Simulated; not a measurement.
# BS+ (triplet): one geometry, many settings

What do other methods and options give for BS+ (triplet) at this geometry, and how long do they take?

The runs use an electronic-structure code, Gaussian basis; the settings change from run to run.

14 further runs of the same task are left out: 2 for a known fault of the program, 1 for a mislabelled method, 5 that didn't finish, 6 set aside as unsound or not needed.

## 1. The system

The geometry is a PBE0/def2-TZVP stationary point (not a proven minimum) of the parent state, kept for this charge and spin.

2 atoms, charge 1, spin multiplicity 3.

Atoms are counted from 1 here; the program's logs count them from 0.

Bond lengths: B1–S2 1.608 Å.

## 2. CISDTQ/STO-3G

Contents of in.yaml:

```yaml
crystal:
  periodic: [false, false, false]
  atoms:
    - {symbol: B, position_ang: [0.000000, 0.000000, 0.000000]}
    - {symbol: S, position_ang: [0.000000, 0.000000, 1.607700]}
basis:
  gaussian: {orbitals: STO-3G}
total_charge: 1
magnetization: {spin_polarized: false, initial_magnetization: 2}
correlation: {active_space: {ras: {orbitals: [3, 2, 3], electrons: 8, max_holes: 4, max_particles: 4}, fixed_orbitals: true}}
```

Started as:

```console
$ dft run in.yaml --threads 1 --pin off --events-out ev --progress --plain --max-ram 2393MiB
```

Log:

```text
Functional definition: HF
  name "HF"
  cite "Fock, Z. Phys. 61, 126 (1930) doi:10.1007/BF01340294"
  parent pbe
  exchange = exact_x
  correlation = 0
157 factors; integrals over basis functions are off by at most 4.1e-5 eV
mean field evaluation 1: about -11350.9177 eV, gradient 1.4e1 eV
mean field evaluation 2: about -11350.9259 eV, gradient 1.4e1 eV
mean field evaluation 4: about -11352.4491 eV, gradient 2.0e0 eV
mean field evaluation 8: about -11352.5031 eV, gradient 1.0e-2 eV
mean field evaluation 16: about -11352.5031 eV, gradient 5.4e-6 eV
mean field -11352.50307342 eV, -417.1967929453 hartree, gradient 6.9e-6 eV, S^2 2.000000; 2 other end points of the search recorded, 0 dependent functions left out
reference -11352.50307342 eV, -417.1967929453 hartree; 11, 9 occupied and 3, 5 virtual orbitals, 157 factors
state -11354.48300804 eV, -417.2695542004 hartree
Total energy: -11354.48300804 eV, -417.2695542004 hartree
```

It took 0.36 s on 1 thread of Arm Neoverse V2, shared host.

From the report: 1,084 determinants.

## 3. MRCISD+Q(8,6)/STO-3G

in.yaml: that of step 2 with these lines changed.

```diff
@@ -9,2 +9,2 @@
 magnetization: {spin_polarized: false, initial_magnetization: 2}
-correlation: {active_space: {ras: {orbitals: [3, 2, 3], electrons: 8, max_holes: 4, max_particles: 4}, fixed_orbitals: true}}
+correlation: {method: fic_mrcisd_q, electrons: outside_noble_gas, active_space: {window: {electrons: 8, orbitals: 6}}}
```

The command is unchanged.

Log:

```text
Functional definition: HF
  name "HF"
  cite "Fock, Z. Phys. 61, 126 (1930) doi:10.1007/BF01340294"
  parent pbe
  exchange = exact_x
  correlation = 0
157 factors; integrals over basis functions are off by at most 4.1e-5 eV
mean field evaluation 1: about -11350.9177 eV, gradient 1.4e1 eV
mean field evaluation 2: about -11350.9259 eV, gradient 1.4e1 eV
mean field evaluation 4: about -11352.4491 eV, gradient 2.0e0 eV
mean field evaluation 8: about -11352.5031 eV, gradient 1.0e-2 eV
mean field evaluation 16: about -11352.5031 eV, gradient 5.4e-6 eV
mean field -11352.50307342 eV, -417.1967929453 hartree, gradient 6.9e-6 eV, S^2 2.000000; 2 other end points of the search recorded, 0 dependent functions left out
reference -11352.50307342 eV, -417.1967929453 hartree; 11, 9 occupied and 3, 5 virtual orbitals, 157 factors
state -11353.18063060 eV, -417.2216927125 hartree
contracted CI cycle   1: correlation 0.00000000 eV, 0.0000000000 hartree, residual 6.75e0 eV
contracted CI cycle   2: correlation -1.14844870 eV, -0.0422047114 hartree, residual 1.41e0 eV
contracted CI cycle   3: correlation -1.23641437 eV, -0.0454373899 hartree, residual 5.41e-1 eV
contracted CI cycle   4: correlation -1.24636131 eV, -0.0458029333 hartree, residual 1.78e-1 eV
contracted CI cycle   5: correlation -1.24723118 eV, -0.0458349006 hartree, residual 4.15e-2 eV
contracted CI cycle   6: correlation -1.24728229 eV, -0.0458367786 hartree, residual 1.13e-2 eV
contracted CI cycle   7: correlation -1.24728713 eV, -0.0458369567 hartree, residual 4.12e-3 eV
contracted CI cycle   8: correlation -1.24728763 eV, -0.0458369751 hartree, residual 1.19e-3 eV
contracted CI cycle   9: correlation -1.24728767 eV, -0.0458369765 hartree, residual 3.36e-4 eV
state -11353.18063060 eV, -417.2216927125 hartree; corrected -11354.48879803 eV, -417.2697669786 hartree
Total energy: -11354.48879803 eV, -417.2697669786 hartree
```

Run time: 0.39 s. Hardware: 1 thread of Arm Neoverse V2, shared host.

From the report: 48 determinants; active occupations 2.00, 1.99, 1.93, 1.00, 1.00, 0.08.

## 4. NEVPT2(6,6)/cc-pVDZ

Contents of in.yaml:

```yaml
crystal:
  periodic: [false, false, false]
  atoms:
    - {symbol: B, position_ang: [0.000000, 0.000000, 0.000000]}
    - {symbol: S, position_ang: [0.000000, 0.000000, 1.607700]}
basis:
  gaussian: {orbitals: cc-pVDZ}
total_charge: 1
magnetization: {spin_polarized: false, initial_magnetization: 2}
correlation: {method: sc_nevpt2, electrons: outside_noble_gas, active_space: {window: {electrons: 6, orbitals: 6}}}
scf: {lower_state_search: off}
```

The command is unchanged.

Log:

```text
Functional definition: HF
  name "HF"
  cite "Fock, Z. Phys. 61, 126 (1930) doi:10.1007/BF01340294"
  parent pbe
  exchange = exact_x
  correlation = 0
these checks for a lower state are left out or cut short: stability, starts, cluster_reference, orbital_swaps, neighbouring_geometries, increment
325 factors; integrals over basis functions are off by at most 1.3e-3 eV
mean field evaluation 1: about -11476.2594 eV, gradient 1.1e1 eV
mean field evaluation 2: about -11476.5255 eV, gradient 1.2e1 eV
mean field evaluation 4: about -11477.6794 eV, gradient 2.0e0 eV
mean field evaluation 8: about -11477.7443 eV, gradient 1.4e-1 eV
mean field evaluation 16: about -11477.7446 eV, gradient 1.0e-6 eV
mean field -11477.74458516 eV, -421.7993336099 hartree, gradient 1.0e-6 eV, S^2 2.000000; 0 other end points of the search recorded, 0 dependent functions left out
reference -11477.74458516 eV, -421.7993336099 hartree; 11, 9 occupied and 21, 23 virtual orbitals, 325 factors
state -11478.77435082 eV, -421.8371768000 hartree
state -11478.77435082 eV, -421.8371768000 hartree; corrected -11481.65789067 eV, -421.9431449347 hartree
Total energy: -11481.65789067 eV, -421.9431449347 hartree
Checks for a lower state left out: stability, starts, cluster_reference, orbital_swaps, neighbouring_geometries, increment
```

Run time: 0.6 s. Hardware: 1 thread of Arm Neoverse V2, shared host.

From the report: 200 determinants; active occupations 1.97, 1.96, 1.00, 1.00, 0.04, 0.02.

## 5. CCSDT on UHF/def2-SVP

Contents of in.yaml:

```yaml
crystal:
  periodic: [false, false, false]
  atoms:
    - {symbol: B, position_ang: [0.000000, 0.000000, 0.000000]}
    - {symbol: S, position_ang: [0.000000, 0.000000, 1.607700]}
basis:
  gaussian: {orbitals: def2-SVP, fitting: {mean_field: def2-universal-jkfit}}
total_charge: 1
magnetization: {spin_polarized: true, initial_magnetization: 2}
correlation: {method: ccsdt, electrons: outside_noble_gas}
```

The command is unchanged.

Log:

```text
Functional definition: HF
  name "HF"
  cite "Fock, Z. Phys. 61, 126 (1930) doi:10.1007/BF01340294"
  parent pbe
  exchange = exact_x
  correlation = 0
203 factors; integrals over basis functions are off by at most 3.2e-2 eV
mean field evaluation 1: about -11472.3572 eV, gradient 1.1e1 eV
mean field evaluation 2: about -11473.3847 eV, gradient 4.6e0 eV
mean field evaluation 4: about -11473.7125 eV, gradient 7.4e-1 eV
mean field evaluation 8: about -11473.7345 eV, gradient 6.7e-6 eV
mean field evaluation 16: about -11473.7255 eV, gradient 4.5e-1 eV
mean field evaluation 32: about -11473.7345 eV, gradient 5.1e-4 eV
mean field evaluation 64: about -11473.7345 eV, gradient 4.7e-4 eV
mean field -11473.73451994 eV, -421.6519664311 hartree, gradient 6.7e-6 eV, S^2 2.015594; 3 other end points of the search recorded, 0 dependent functions left out
determinant -11473.73451994 eV, -421.6519664311 hartree, with singles and doubles -11478.15598798 eV, -421.8144523846 hartree
determinant -11470.49535325 eV, -421.5329292510 hartree, with singles and doubles -11475.26767507 eV, -421.7083088432 hartree
6 core orbitals not correlated: weight in the atoms' cores, before any rotation towards them, 1.000 or more for the frozen orbitals, at most 0.000 for the correlated occupied ones
reference -11473.73451994 eV, -421.6519664311 hartree; 5, 3 occupied and 21, 23 virtual orbitals, 203 factors
second order -3.74914382 eV of doubles, -0.00000000 eV of singles
cycle   1  -4.17814361 eV  change   -4.3e-1 eV  update   7.7e-2
cycle   2  -4.45387072 eV  change   -2.8e-1 eV  update   3.8e-2
cycle   3  -4.63591388 eV  change   -1.8e-1 eV  update   2.5e-2
cycle   4  -4.62288460 eV  change    1.3e-2 eV  update   9.8e-3
cycle   5  -4.62940038 eV  change   -6.5e-3 eV  update   6.0e-3
cycle   6  -4.63786027 eV  change   -8.5e-3 eV  update   3.3e-3
cycle   7  -4.63752249 eV  change    3.4e-4 eV  update   1.8e-3
cycle   8  -4.63854421 eV  change   -1.0e-3 eV  update   7.4e-4
cycle   9  -4.63866411 eV  change   -1.2e-4 eV  update   3.4e-4
cycle  10  -4.63833259 eV  change    3.3e-4 eV  update   1.9e-4
cycle  11  -4.63861328 eV  change   -2.8e-4 eV  update   1.0e-4
cycle  12  -4.63860211 eV  change    1.1e-5 eV  update   4.1e-5
cycle  13  -4.63859398 eV  change    8.1e-6 eV  update   2.0e-5
cycle  14  -4.63858991 eV  change    4.1e-6 eV  update   1.1e-5
cycle  15  -4.63858120 eV  change    8.7e-6 eV  update   6.0e-6
cycle  16  -4.63858493 eV  change   -3.7e-6 eV  update   3.2e-6
cycle  17  -4.63858656 eV  change   -1.6e-6 eV  update   1.8e-6
cycle  18  -4.63858566 eV  change    9.0e-7 eV  update   9.6e-7
cycle  19  -4.63858521 eV  change    4.5e-7 eV  update   5.4e-7
Total energy: -11478.37310515 eV, -421.8224312934 hartree
```

It took 1.5 s on 1 thread of Arm Neoverse V2, shared host.

From the report: ⟨S²⟩ of the determinant 2.016 (pure triplet: 2.00); correlation -4.6386 eV; T1 0.026; largest double amplitude 0.09.

## 6. BCCD on UHF/STO-3G

Contents of in.yaml:

```yaml
crystal:
  periodic: [false, false, false]
  atoms:
    - {symbol: B, position_ang: [0.000000, 0.000000, 0.000000]}
    - {symbol: S, position_ang: [0.000000, 0.000000, 1.607700]}
basis:
  gaussian: {orbitals: STO-3G}
total_charge: 1
magnetization: {spin_polarized: true, initial_magnetization: 2}
hamiltonian: {pseudopotentials: {relativity: none}}
correlation: {method: bccd, electrons: outside_noble_gas}
accuracy: high
```

The command is unchanged.

Log:

```text
Functional definition: HF
  name "HF"
  cite "Fock, Z. Phys. 61, 126 (1930) doi:10.1007/BF01340294"
  parent pbe
  exchange = exact_x
  correlation = 0
225 factors; integrals over basis functions are off by at most 1.2e-8 eV
mean field evaluation 1: about -11350.7089 eV, gradient 1.2e1 eV
mean field evaluation 2: about -11350.7199 eV, gradient 1.2e1 eV
mean field evaluation 4: about -11352.4031 eV, gradient 2.1e0 eV
mean field evaluation 8: about -11352.5437 eV, gradient 1.4e-2 eV
mean field evaluation 16: about -11352.3972 eV, gradient 2.1e0 eV
mean field evaluation 32: about -11352.4192 eV, gradient 2.5e0 eV
mean field evaluation 64: about -11349.2460 eV, gradient 1.6e-3 eV
mean field evaluation 96: about -11349.2460 eV, gradient 1.1e-3 eV
mean field -11352.54243514 eV, -417.1982394618 hartree, gradient 5.6e-8 eV, S^2 2.016433; 3 other end points of the search recorded, 0 dependent functions left out
determinant -11352.54243514 eV, -417.1982394618 hartree, with singles and doubles -11354.34771142 eV, -417.2645821413 hartree
determinant -11349.24599660 eV, -417.0770975797 hartree, with singles and doubles -11351.54680532 eV, -417.1616507408 hartree
6 core orbitals not correlated: weight in the atoms' cores, before any rotation towards them, 1.000 or more for the frozen orbitals, at most 0.000 for the correlated occupied ones
reference -11352.54243514 eV, -417.1982394618 hartree; 5, 3 occupied and 3, 5 virtual orbitals, 225 factors
second order -1.38942780 eV of doubles, -0.00000000 eV of singles
cycle   1  -1.78240165 eV  change    2.3e-2 eV  update   2.6e-2
cycle   2  -1.76509770 eV  change    1.7e-2 eV  update   4.4e-3
cycle   3  -1.76746950 eV  change   -2.4e-3 eV  update   2.4e-3
cycle   4  -1.76663616 eV  change    8.3e-4 eV  update   1.2e-3
cycle   5  -1.76714077 eV  change   -5.0e-4 eV  update   5.7e-4
cycle   6  -1.76749162 eV  change   -3.5e-4 eV  update   3.0e-4
cycle   7  -1.76767767 eV  change   -1.9e-4 eV  update   1.2e-4
cycle   8  -1.76776121 eV  change   -8.4e-5 eV  update   4.4e-5
cycle   9  -1.76777311 eV  change   -1.2e-5 eV  update   1.8e-5
cycle  10  -1.76776666 eV  change    6.4e-6 eV  update   8.3e-6
cycle  11  -1.76775919 eV  change    7.5e-6 eV  update   4.4e-6
cycle  12  -1.76775687 eV  change    2.3e-6 eV  update   1.4e-6
cycle  13  -1.76775604 eV  change    8.3e-7 eV  update   4.5e-7
cycle  14  -1.76775604 eV  change   -8.2e-9 eV  update   1.8e-7
cycle  15  -1.76775610 eV  change   -5.4e-8 eV  update   8.6e-8
cycle  16  -1.76775611 eV  change   -1.4e-8 eV  update   4.0e-8
cycle  17  -1.76775590 eV  change    2.1e-7 eV  update   9.2e-8
cycle  18  -1.76775592 eV  change   -1.6e-8 eV  update   5.2e-8
cycle  19  -1.76775591 eV  change    9.4e-9 eV  update   1.7e-8
cycle  20  -1.76775591 eV  change   8.7e-10 eV  update   8.9e-9
cycle  21  -1.76775590 eV  change    6.3e-9 eV  update   4.1e-9
cycle  22  -1.76775590 eV  change    1.1e-9 eV  update   1.8e-9
cycle  23  -1.76775590 eV  change    1.2e-9 eV  update  8.9e-10
cycle  24  -1.76775590 eV  change  -7.6e-11 eV  update  3.6e-10
Total energy: -11354.31019104 eV, -417.2632032929 hartree
```

Wall time 0.33 s (1 thread of Arm Neoverse V2, shared host).

From the report: ⟨S²⟩ of the determinant 2.016 (pure triplet: 2.00); correlation -1.7678 eV; largest double amplitude 0.11.

(Part 1 of 2 ends here.)
